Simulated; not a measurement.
With PBEsol in a plane-wave PAW code, ZnGeP₂ in the chalcopyrite structure (I-42d) relaxes to a = 5.425 Å, c = 10.709 Å. Ge has 4 nearest neighbours from 2.33 Å (tetrahedral); Zn has 4 nearest neighbours from 2.34 Å (tetrahedral); P has 4 nearest neighbours from 2.33 Å (tetrahedral). Against the elements it lies at -0.21 eV/atom, with no fitted shifts.

It is gapped at this level: 1.07 eV (indirect). The valence maximum lies at Γ and the conduction minimum on the M–S line, 34 % of the way from M (4 equivalent valleys). HSE06 on the same cell gives 1.85 eV. Gap from PBEsol with spin–orbit coupling: 1.06 eV. The electron mass is 0.26, 0.27, 0.96 mₑ (principal values). The hole mass is 0.096, 0.34, 0.34 mₑ (principal values).

An equation-of-state fit gives a bulk modulus of 83.2 GPa. The relaxed-ion elastic constants in GPa are C11 = 131, C12 = 59.0, C13 = 60.1, C33 = 130, C44 = 66.1, C66 = 65.5. The elastic constants imply a Debye temperature near 427 K. Perturbation theory gives ε∞ = 12.3 (xx = yy), 12.5 (zz). Born charges are Ge +2.11, Zn +1.51, P -1.81 e.

Measured, for comparison: gap (eV) 2.05 [pseudodirect; temperature not stated; sources disagree; as given in Sergey N. Rashkeev, Sukit Limpijumnong, Walter R. L. Lambrecht, Physical review. B, Condensed matter (1999), arXiv:cond-mat/9809378] against 1.07 (1.06 with spin–orbit coupling); HSE06 1.85; a (Å) 5.463 [temperature not stated; as given in Sergey N. Rashkeev, Sukit Limpijumnong, Walter R. L. Lambrecht, Physical review. B, Condensed matter (1999), arXiv:cond-mat/9809378] against 5.425; c (Å) 10.740 [temperature not stated; as given in Sergey N. Rashkeev, Sukit Limpijumnong, Walter R. L. Lambrecht, Physical review. B, Condensed matter (1999), arXiv:cond-mat/9809378] against 10.709. The calculation is for a static lattice.

The cell was relaxed with PBEsol under the symmetry of its start. The references are the lowest solids computed at this level, not always the standard phases. Scalar-relativistic: spin–orbit coupling is off unless named, which matters more the heavier the elements.

Potentials: the later of the program's two PAW sets.
